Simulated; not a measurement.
# SiC (triplet): PBE, BLYP, r2SCAN, B97M-V, PBE0, B3LYP over vertical spin and charge gaps, def2-QZVPP

Aim: run SiC (triplet) with these functionals over vertical spin and charge gaps, and hold them against the top wave-function level at the same points.

Method: def2-QZVPP, all electrons in the functionals; program: unnamed code, Gaussian basis.

The runs, in order: PBE, BLYP, r2SCAN, B97M-V, PBE0, B3LYP, at charge 0, triplet; charge 0, singlet; charge 0, quintet; charge 1, doublet; charge 1, quartet.

2 further runs of the same task are left out: 2 set aside as unsound or not needed. Runs told in other sessions of the task aren't counted.

**1. What is computed**

The geometry is a PBE0/def2-TZVP stationary point (not a proven minimum).

2 atoms, charge 0, spin multiplicity 3.

Atoms are counted from 1 here; the program's logs count them from 0.

Bond lengths: Si1–C2 1.710 Å.

No dispersion term is added; B97M-V holds VV10 nonlocal correlation. B3LYP takes the VWN-RPA correlation.

The geometry shown and the zero of energy belong to the point charge 0, triplet. The yardstick, UCCSD(T), and other wave-function levels (R restricted, U unrestricted, valence and pair active spaces) come from earlier runs.

**2. PBE, charge 0, triplet**

Contents of in.yaml:

```yaml
crystal:
  periodic: [false, false, false]
  atoms:
    - {symbol: Si, position_ang: [0.000000, 0.000000, 0.000000]}
    - {symbol: C, position_ang: [0.000000, 0.000000, 1.709998]}
basis:
  gaussian: {orbitals: "def2-QZVPP.json"}
magnetization: {spin_polarized: true, initial_magnetization: 2}
hamiltonian: {xc: {name: PBE}}
output: {orbitals: {seedname: orbitals}}
```

Started as:

```bash
$ dft run in.yaml --threads 1 --pin off --events-out ev --progress --plain --max-ram 2393MiB
```

Standard output, shortened:

```text
Functional definition: PBE
  name "PBE"
  cite "Perdew, Burke & Ernzerhof, Phys. Rev. Lett. 77, 3865 (1996) doi:10.1103/PhysRevLett.77.3865"
  parent pbe
[...]
520 factors; their error is unknown
[...]
mean field -8903.79846390 eV, -327.2085583368 hartree, gradient 2.1e-5 eV, S^2 2.017106; 8 other end points of the search recorded, 0 dependent functions left out
reference -8903.79849516 eV, -327.2085594858 hartree; 11, 9 occupied and 116, 118 virtual orbitals, 520 factors
Total energy: -8903.79849516 eV, -327.2085594858 hartree
```

It took 2.2 s on 1 thread of AMD EPYC 9B45, shared host.

From the report: ⟨S²⟩ of the determinant 2.017 (pure triplet: 2.00).

**3. PBE, charge 0, singlet**

Changes to in.yaml since step 2:

```diff
@@ -7,3 +7,3 @@
   gaussian: {orbitals: "def2-QZVPP.json"}
-magnetization: {spin_polarized: true, initial_magnetization: 2}
+magnetization: {spin_polarized: true, initial_magnetization: 0}
 hamiltonian: {xc: {name: PBE}}
```

Same command.

Standard output, shortened:

```text
Functional definition: PBE
  name "PBE"
  cite "Perdew, Burke & Ernzerhof, Phys. Rev. Lett. 77, 3865 (1996) doi:10.1103/PhysRevLett.77.3865"
  parent pbe
[...]
520 factors; their error is unknown
[...]
mean field -8903.53579747 eV, -327.1989055239 hartree, gradient 8.9e-6 eV, S^2 1.010575; 18 other end points of the search recorded, 0 dependent functions left out
reference -8903.53582841 eV, -327.1989066607 hartree; 10, 10 occupied and 117, 117 virtual orbitals, 520 factors
Total energy: -8903.53582841 eV, -327.1989066607 hartree
```

Run time: 12 s. Hardware: 1 thread of AMD EPYC 9B45, shared host.

From the report: ⟨S²⟩ of the determinant 1.011 (pure singlet: 0.00). The determinant of PBE (⟨S²⟩ 1.01) is far from a pure spin state, so its energy mixes those of several spin states; that is harmless only where they are near-degenerate.

From charge 0, triplet: +6.1 kcal/mol.

**4. PBE, charge 0, quintet**

Changes to in.yaml since step 3:

```diff
@@ -7,3 +7,3 @@
   gaussian: {orbitals: "def2-QZVPP.json"}
-magnetization: {spin_polarized: true, initial_magnetization: 0}
+magnetization: {spin_polarized: true, initial_magnetization: 4}
 hamiltonian: {xc: {name: PBE}}
```

Launched as before.

Standard output, shortened:

```text
Functional definition: PBE
  name "PBE"
  cite "Perdew, Burke & Ernzerhof, Phys. Rev. Lett. 77, 3865 (1996) doi:10.1103/PhysRevLett.77.3865"
  parent pbe
[...]
520 factors; their error is unknown
[...]
mean field -8901.28968513 eV, -327.1163624178 hartree, gradient 2.6e-5 eV, S^2 6.004582; 1 other end points of the search recorded, 0 dependent functions left out
reference -8901.28971925 eV, -327.1163636717 hartree; 12, 8 occupied and 115, 119 virtual orbitals, 520 factors
Total energy: -8901.28971925 eV, -327.1163636717 hartree
```

Wall time 1 s (1 thread of AMD EPYC 9B45, shared host).

From the report: ⟨S²⟩ of the determinant 6.005 (pure quintet: 6.00).

From charge 0, triplet: +57.9 kcal/mol.

**5. PBE, charge 1, doublet**

Changes to in.yaml since step 4:

```diff
@@ -7,3 +7,4 @@
   gaussian: {orbitals: "def2-QZVPP.json"}
-magnetization: {spin_polarized: true, initial_magnetization: 4}
+total_charge: 1
+magnetization: {spin_polarized: true, initial_magnetization: 1}
 hamiltonian: {xc: {name: PBE}}
```

The command is unchanged.

Standard output, shortened:

```text
Functional definition: PBE
  name "PBE"
  cite "Perdew, Burke & Ernzerhof, Phys. Rev. Lett. 77, 3865 (1996) doi:10.1103/PhysRevLett.77.3865"
  parent pbe
[...]
520 factors; their error is unknown
[...]
mean field -8894.13008906 eV, -326.8532521151 hartree, gradient 2.8e-6 eV, S^2 1.748352; 19 other end points of the search recorded, 0 dependent functions left out
reference -8894.13012664 eV, -326.8532534961 hartree; 10, 9 occupied and 117, 118 virtual orbitals, 520 factors
Total energy: -8894.13012664 eV, -326.8532534961 hartree
```

Wall time 10 s (1 thread of AMD EPYC 9B45, shared host).

From the report: ⟨S²⟩ of the determinant 1.748 (pure doublet: 0.75). The determinant of PBE (⟨S²⟩ 1.75) is far from a pure spin state, so its energy mixes those of several spin states; that is harmless only where they are near-degenerate.

From charge 0, triplet: +223.0 kcal/mol.

**6. PBE, charge 1, quartet**

Changes to in.yaml since step 5:

```diff
@@ -8,3 +8,3 @@
 total_charge: 1
-magnetization: {spin_polarized: true, initial_magnetization: 1}
+magnetization: {spin_polarized: true, initial_magnetization: 3}
 hamiltonian: {xc: {name: PBE}}
```

Same command.

Standard output, shortened:

```text
Functional definition: PBE
  name "PBE"
  cite "Perdew, Burke & Ernzerhof, Phys. Rev. Lett. 77, 3865 (1996) doi:10.1103/PhysRevLett.77.3865"
  parent pbe
[...]
520 factors; their error is unknown
[...]
mean field -8894.67483398 eV, -326.8732711217 hartree, gradient 1.4e-5 eV, S^2 3.751635; 0 other end points of the search recorded, 0 dependent functions left out
reference -8894.67487285 eV, -326.8732725502 hartree; 11, 8 occupied and 116, 119 virtual orbitals, 520 factors
Total energy: -8894.67487285 eV, -326.8732725502 hartree
```

Wall time 0.69 s (1 thread of AMD EPYC 9B45, shared host).

From the report: ⟨S²⟩ of the determinant 3.752 (pure quartet: 3.75).

From charge 0, triplet: +210.4 kcal/mol.

**7. BLYP, charge 0, triplet**

Contents of in.yaml:

```yaml
crystal:
  periodic: [false, false, false]
  atoms:
    - {symbol: Si, position_ang: [0.000000, 0.000000, 0.000000]}
    - {symbol: C, position_ang: [0.000000, 0.000000, 1.709998]}
basis:
  gaussian: {orbitals: "def2-QZVPP.json"}
magnetization: {spin_polarized: true, initial_magnetization: 2}
hamiltonian: {xc: {name: BLYP}}
```

The command is unchanged.

Standard output, shortened:

```text
Functional definition: BLYP
  name "BLYP"
  cite "Becke, Phys. Rev. A 38, 3098 (1988) doi:10.1103/PhysRevA.38.3098"
  cite "Lee, Yang & Parr, Phys. Rev. B 37, 785 (1988) doi:10.1103/PhysRevB.37.785"
[...]
520 factors; their error is unknown
[...]
mean field -8909.17143025 eV, -327.4060112082 hartree, gradient 1.7e-5 eV, S^2 2.013787; 8 other end points of the search recorded, 0 dependent functions left out
reference -8909.17166314 eV, -327.4060197669 hartree; 11, 9 occupied and 116, 118 virtual orbitals, 520 factors
Total energy: -8909.17166314 eV, -327.4060197669 hartree
```

It took 2.3 s on 1 thread of AMD EPYC 9B45, shared host.

From the report: ⟨S²⟩ of the determinant 2.014 (pure triplet: 2.00).

**8. BLYP, charge 0, singlet**

Changes to in.yaml since step 7:

```diff
@@ -7,3 +7,3 @@
   gaussian: {orbitals: "def2-QZVPP.json"}
-magnetization: {spin_polarized: true, initial_magnetization: 2}
+magnetization: {spin_polarized: true, initial_magnetization: 0}
 hamiltonian: {xc: {name: BLYP}}
```

Launched as before.

Standard output, shortened:

```text
Functional definition: BLYP
  name "BLYP"
  cite "Becke, Phys. Rev. A 38, 3098 (1988) doi:10.1103/PhysRevA.38.3098"
  cite "Lee, Yang & Parr, Phys. Rev. B 37, 785 (1988) doi:10.1103/PhysRevB.37.785"
[...]
520 factors; their error is unknown
[...]
mean field -8908.93838357 eV, -327.3974469007 hartree, gradient 9.4e-6 eV, S^2 1.005928; 19 other end points of the search recorded, 0 dependent functions left out
reference -8908.93861868 eV, -327.3974555409 hartree; 10, 10 occupied and 117, 117 virtual orbitals, 520 factors
Total energy: -8908.93861868 eV, -327.3974555409 hartree
```

Wall time 9 s (1 thread of AMD EPYC 9B45, shared host).

From the report: ⟨S²⟩ of the determinant 1.006 (pure singlet: 0.00). The determinant of BLYP (⟨S²⟩ 1.01) is far from a pure spin state, so its energy mixes those of several spin states; that is harmless only where they are near-degenerate.

From charge 0, triplet: +5.4 kcal/mol.

**9. BLYP, charge 0, quintet**

Changes to in.yaml since step 8:

```diff
@@ -7,3 +7,3 @@
   gaussian: {orbitals: "def2-QZVPP.json"}
-magnetization: {spin_polarized: true, initial_magnetization: 0}
+magnetization: {spin_polarized: true, initial_magnetization: 4}
 hamiltonian: {xc: {name: BLYP}}
```

Launched as before.

Standard output, shortened:

```text
Functional definition: BLYP
  name "BLYP"
  cite "Becke, Phys. Rev. A 38, 3098 (1988) doi:10.1103/PhysRevA.38.3098"
  cite "Lee, Yang & Parr, Phys. Rev. B 37, 785 (1988) doi:10.1103/PhysRevB.37.785"
[...]
520 factors; their error is unknown
[...]
mean field -8906.52770127 eV, -327.3088559603 hartree, gradient 7.4e-5 eV, S^2 6.004543; 1 other end points of the search recorded, 0 dependent functions left out
reference -8906.52793510 eV, -327.3088645534 hartree; 12, 8 occupied and 115, 119 virtual orbitals, 520 factors
Total energy: -8906.52793510 eV, -327.3088645534 hartree
```

Wall time 0.99 s (1 thread of AMD EPYC 9B45, shared host).

From the report: ⟨S²⟩ of the determinant 6.005 (pure quintet: 6.00).

From charge 0, triplet: +61.0 kcal/mol.

**10. BLYP, charge 1, doublet**

Changes to in.yaml since step 9:

```diff
@@ -7,3 +7,4 @@
   gaussian: {orbitals: "def2-QZVPP.json"}
-magnetization: {spin_polarized: true, initial_magnetization: 4}
+total_charge: 1
+magnetization: {spin_polarized: true, initial_magnetization: 1}
 hamiltonian: {xc: {name: BLYP}}
```

Launched as before.

Standard output, shortened:

```text
Functional definition: BLYP
  name "BLYP"
  cite "Becke, Phys. Rev. A 38, 3098 (1988) doi:10.1103/PhysRevA.38.3098"
  cite "Lee, Yang & Parr, Phys. Rev. B 37, 785 (1988) doi:10.1103/PhysRevB.37.785"
[...]
520 factors; their error is unknown
[...]
mean field -8899.67979960 eV, -327.0572002158 hartree, gradient 2.5e-6 eV, S^2 1.740532; 20 other end points of the search recorded, 0 dependent functions left out
reference -8899.68005368 eV, -327.0572095530 hartree; 10, 9 occupied and 117, 118 virtual orbitals, 520 factors
Total energy: -8899.68005368 eV, -327.0572095530 hartree
```

It took 12 s on 1 thread of AMD EPYC 9B45, shared host.

From the report: ⟨S²⟩ of the determinant 1.741 (pure doublet: 0.75). The determinant of BLYP (⟨S²⟩ 1.74) is far from a pure spin state, so its energy mixes those of several spin states; that is harmless only where they are near-degenerate.

From charge 0, triplet: +218.9 kcal/mol.

**11. BLYP, charge 1, quartet**

Changes to in.yaml since step 10:

```diff
@@ -8,3 +8,3 @@
 total_charge: 1
-magnetization: {spin_polarized: true, initial_magnetization: 1}
+magnetization: {spin_polarized: true, initial_magnetization: 3}
 hamiltonian: {xc: {name: BLYP}}
```

Same command.

Standard output, shortened:

```text
Functional definition: BLYP
  name "BLYP"
  cite "Becke, Phys. Rev. A 38, 3098 (1988) doi:10.1103/PhysRevA.38.3098"
  cite "Lee, Yang & Parr, Phys. Rev. B 37, 785 (1988) doi:10.1103/PhysRevB.37.785"
[...]
520 factors; their error is unknown
[...]
mean field -8900.14497098 eV, -327.0742949485 hartree, gradient 1.4e-5 eV, S^2 3.751896; 0 other end points of the search recorded, 0 dependent functions left out
reference -8900.14522553 eV, -327.0743043033 hartree; 11, 8 occupied and 116, 119 virtual orbitals, 520 factors
Total energy: -8900.14522553 eV, -327.0743043033 hartree
```

Run time: 0.81 s. Hardware: 1 thread of AMD EPYC 9B45, shared host.

From the report: ⟨S²⟩ of the determinant 3.752 (pure quartet: 3.75).

From charge 0, triplet: +208.2 kcal/mol.

**12. r2SCAN, charge 0, triplet**

Contents of in.yaml:

```yaml
crystal:
  periodic: [false, false, false]
  atoms:
    - {symbol: Si, position_ang: [0.000000, 0.000000, 0.000000]}
    - {symbol: C, position_ang: [0.000000, 0.000000, 1.709998]}
basis:
  gaussian: {orbitals: "def2-QZVPP.json"}
magnetization: {spin_polarized: true, initial_magnetization: 2}
hamiltonian: {xc: {name: r2SCAN}}
```

The command is unchanged.

Standard output, shortened:

```text
Functional definition: r2SCAN
  name "r2SCAN"
  cite "Furness, Kaplan, Ning, Perdew & Sun, J. Phys. Chem. Lett. 11, 8208 (2020) doi:10.1021/acs.jpclett.0c02405"
  cite "Furness, Kaplan, Ning, Perdew & Sun, J. Phys. Chem. Lett. 11, 9248 (2020) doi:10.1021/acs.jpclett.0c03077"
  parent r2scan
[...]
520 factors; their error is unknown
[...]
mean field -8907.71539288 eV, -327.3525028220 hartree, gradient 2.3e-5 eV, S^2 2.059313; 8 other end points of the search recorded, 0 dependent functions left out
reference -8907.71540693 eV, -327.3525033385 hartree; 11, 9 occupied and 116, 118 virtual orbitals, 520 factors
Total energy: -8907.71540693 eV, -327.3525033385 hartree
```

Wall time 5.5 s (1 thread of AMD EPYC 9B45, shared host).

From the report: ⟨S²⟩ of the determinant 2.059 (pure triplet: 2.00).

**13. r2SCAN, charge 0, singlet**

Changes to in.yaml since step 12:

```diff
@@ -7,3 +7,3 @@
   gaussian: {orbitals: "def2-QZVPP.json"}
-magnetization: {spin_polarized: true, initial_magnetization: 2}
+magnetization: {spin_polarized: true, initial_magnetization: 0}
 hamiltonian: {xc: {name: r2SCAN}}
```

The command is unchanged.

Standard output, shortened:

```text
Functional definition: r2SCAN
  name "r2SCAN"
  cite "Furness, Kaplan, Ning, Perdew & Sun, J. Phys. Chem. Lett. 11, 8208 (2020) doi:10.1021/acs.jpclett.0c02405"
  cite "Furness, Kaplan, Ning, Perdew & Sun, J. Phys. Chem. Lett. 11, 9248 (2020) doi:10.1021/acs.jpclett.0c03077"
  parent r2scan
[...]
520 factors; their error is unknown
[...]
mean field -8907.47014761 eV, -327.3434902245 hartree, gradient 7.6e-6 eV, S^2 1.026089; 20 other end points of the search recorded, 0 dependent functions left out
reference -8907.47016167 eV, -327.3434907411 hartree; 10, 10 occupied and 117, 117 virtual orbitals, 520 factors
Total energy: -8907.47016167 eV, -327.3434907411 hartree
```

Run time: 30 s. Hardware: 1 thread of AMD EPYC 9B45, shared host; peak memory 0.27 GiB.

From the report: ⟨S²⟩ of the determinant 1.026 (pure singlet: 0.00). The determinant of r2SCAN (⟨S²⟩ 1.03) is far from a pure spin state, so its energy mixes those of several spin states; that is harmless only where they are near-degenerate.

From charge 0, triplet: +5.7 kcal/mol.

**14. r2SCAN, charge 0, quintet**

Changes to in.yaml since step 13:

```diff
@@ -7,3 +7,3 @@
   gaussian: {orbitals: "def2-QZVPP.json"}
-magnetization: {spin_polarized: true, initial_magnetization: 0}
+magnetization: {spin_polarized: true, initial_magnetization: 4}
 hamiltonian: {xc: {name: r2SCAN}}
```

Same command.

Standard output, shortened:

```text
Functional definition: r2SCAN
  name "r2SCAN"
  cite "Furness, Kaplan, Ning, Perdew & Sun, J. Phys. Chem. Lett. 11, 8208 (2020) doi:10.1021/acs.jpclett.0c02405"
  cite "Furness, Kaplan, Ning, Perdew & Sun, J. Phys. Chem. Lett. 11, 9248 (2020) doi:10.1021/acs.jpclett.0c03077"
  parent r2scan
[...]
520 factors; their error is unknown
[...]
mean field -8905.37493185 eV, -327.2664924656 hartree, gradient 3.4e-5 eV, S^2 6.010351; 2 other end points of the search recorded, 0 dependent functions left out
reference -8905.37494660 eV, -327.2664930076 hartree; 12, 8 occupied and 115, 119 virtual orbitals, 520 factors
Total energy: -8905.37494660 eV, -327.2664930076 hartree
```

It took 2.2 s on 1 thread of AMD EPYC 9B45, shared host.

From the report: ⟨S²⟩ of the determinant 6.010 (pure quintet: 6.00).

From charge 0, triplet: +54.0 kcal/mol.

**15. r2SCAN, charge 1, doublet**

Changes to in.yaml since step 14:

```diff
@@ -7,3 +7,4 @@
   gaussian: {orbitals: "def2-QZVPP.json"}
-magnetization: {spin_polarized: true, initial_magnetization: 4}
+total_charge: 1
+magnetization: {spin_polarized: true, initial_magnetization: 1}
 hamiltonian: {xc: {name: r2SCAN}}
```

The command is unchanged.

Standard output, shortened:

```text
Functional definition: r2SCAN
  name "r2SCAN"
  cite "Furness, Kaplan, Ning, Perdew & Sun, J. Phys. Chem. Lett. 11, 8208 (2020) doi:10.1021/acs.jpclett.0c02405"
  cite "Furness, Kaplan, Ning, Perdew & Sun, J. Phys. Chem. Lett. 11, 9248 (2020) doi:10.1021/acs.jpclett.0c03077"
  parent r2scan
[...]
520 factors; their error is unknown
[...]
mean field -8898.12829636 eV, -327.0001835232 hartree, gradient 7.6e-6 eV, S^2 1.788362; 18 other end points of the search recorded, 0 dependent functions left out
reference -8898.12830961 eV, -327.0001840100 hartree; 10, 9 occupied and 117, 118 virtual orbitals, 520 factors
Total energy: -8898.12830961 eV, -327.0001840100 hartree
```

Wall time 26 s (1 thread of AMD EPYC 9B45, shared host); peak memory 0.27 GiB.

From the report: ⟨S²⟩ of the determinant 1.788 (pure doublet: 0.75). The determinant of r2SCAN (⟨S²⟩ 1.79) is far from a pure spin state, so its energy mixes those of several spin states; that is harmless only where they are near-degenerate.

From charge 0, triplet: +221.1 kcal/mol.

**16. r2SCAN, charge 1, quartet**

Changes to in.yaml since step 15:

```diff
@@ -8,3 +8,3 @@
 total_charge: 1
-magnetization: {spin_polarized: true, initial_magnetization: 1}
+magnetization: {spin_polarized: true, initial_magnetization: 3}
 hamiltonian: {xc: {name: r2SCAN}}
```

Launched as before.

Standard output, shortened:

```text
Functional definition: r2SCAN
  name "r2SCAN"
  cite "Furness, Kaplan, Ning, Perdew & Sun, J. Phys. Chem. Lett. 11, 8208 (2020) doi:10.1021/acs.jpclett.0c02405"
  cite "Furness, Kaplan, Ning, Perdew & Sun, J. Phys. Chem. Lett. 11, 9248 (2020) doi:10.1021/acs.jpclett.0c03077"
  parent r2scan
[...]
520 factors; their error is unknown
[...]
mean field -8898.68718852 eV, -327.0207224312 hartree, gradient 4.0e-5 eV, S^2 3.752987; 0 other end points of the search recorded, 0 dependent functions left out
reference -8898.68720226 eV, -327.0207229362 hartree; 11, 8 occupied and 116, 119 virtual orbitals, 520 factors
Total energy: -8898.68720226 eV, -327.0207229362 hartree
```

Run time: 1.3 s. Hardware: 1 thread of AMD EPYC 9B45, shared host.

From the report: ⟨S²⟩ of the determinant 3.753 (pure quartet: 3.75).

From charge 0, triplet: +208.2 kcal/mol.

**17. B97M-V, charge 0, triplet**

Contents of in.yaml:

```yaml
crystal:
  periodic: [false, false, false]
  atoms:
    - {symbol: Si, position_ang: [0.000000, 0.000000, 0.000000]}
    - {symbol: C, position_ang: [0.000000, 0.000000, 1.709998]}
basis:
  gaussian: {orbitals: "def2-QZVPP.json"}
magnetization: {spin_polarized: true, initial_magnetization: 2}
hamiltonian: {xc: {name: B97M-V}}
```

Launched as before.

Standard output, shortened:

```text
Functional definition: B97M-V
  name "B97M-V"
  cite "Mardirossian & Head-Gordon, J. Chem. Phys. 142, 074111 (2015) doi:10.1063/1.4907719"
  cite "Becke, J. Chem. Phys. 107, 8554 (1997) doi:10.1063/1.475007"
  cite "Vydrov & Van Voorhis, J. Chem. Phys. 133, 244103 (2010) doi:10.1063/1.3521275"
  # Of w^i u^j: cxij and so on, Table III.
[...]
  gx(w, u) = cx00 + cx01*u + cx02*u^2 + (cx10 + cx11*u)*w
[...]
  gos(w, u) = cos00 + cos01*u + cos03*u^3 + cos10*w + cos32*w^3*u^2
[...]
      + integral(e_c_pw_mod_opposite_spin*gos(b97_w_opposite, b97_u_opposite)) + vv10(b, c)
520 factors; their error is unknown
[...]
mean field -8907.09214486 eV, -327.3295988796 hartree, gradient 2.2e-5 eV, S^2 2.047778; 7 other end points of the search recorded, 0 dependent functions left out
reference -8907.09219076 eV, -327.3296005665 hartree; 11, 9 occupied and 116, 118 virtual orbitals, 520 factors
Total energy: -8907.09219076 eV, -327.3296005665 hartree
```

Run time: 8.5 s. Hardware: 1 thread of AMD EPYC 9B45, shared host; peak memory 0.26 GiB.

From the report: ⟨S²⟩ of the determinant 2.048 (pure triplet: 2.00).

**18. B97M-V, charge 0, singlet**

Changes to in.yaml since step 17:

```diff
@@ -7,3 +7,3 @@
   gaussian: {orbitals: "def2-QZVPP.json"}
-magnetization: {spin_polarized: true, initial_magnetization: 2}
+magnetization: {spin_polarized: true, initial_magnetization: 0}
 hamiltonian: {xc: {name: B97M-V}}
```

Launched as before.

Standard output, shortened:

```text
Functional definition: B97M-V
  name "B97M-V"
  cite "Mardirossian & Head-Gordon, J. Chem. Phys. 142, 074111 (2015) doi:10.1063/1.4907719"
  cite "Becke, J. Chem. Phys. 107, 8554 (1997) doi:10.1063/1.475007"
  cite "Vydrov & Van Voorhis, J. Chem. Phys. 133, 244103 (2010) doi:10.1063/1.3521275"
  # Of w^i u^j: cxij and so on, Table III.
[...]
  gx(w, u) = cx00 + cx01*u + cx02*u^2 + (cx10 + cx11*u)*w
[...]
  gos(w, u) = cos00 + cos01*u + cos03*u^3 + cos10*w + cos32*w^3*u^2
[...]
      + integral(e_c_pw_mod_opposite_spin*gos(b97_w_opposite, b97_u_opposite)) + vv10(b, c)
520 factors; their error is unknown
[...]
mean field -8906.72169231 eV, -327.3159849997 hartree, gradient 3.3e-6 eV, S^2 1.018728; 16 other end points of the search recorded, 0 dependent functions left out
reference -8906.72173788 eV, -327.3159866742 hartree; 10, 10 occupied and 117, 117 virtual orbitals, 520 factors
Total energy: -8906.72173788 eV, -327.3159866742 hartree
```

Wall time 25 s (1 thread of AMD EPYC 9B45, shared host); peak memory 0.3 GiB.

From the report: ⟨S²⟩ of the determinant 1.019 (pure singlet: 0.00). The determinant of B97M-V (⟨S²⟩ 1.02) is far from a pure spin state, so its energy mixes those of several spin states; that is harmless only where they are near-degenerate.

From charge 0, triplet: +8.5 kcal/mol.

(Part 1 of 2 ends here.)
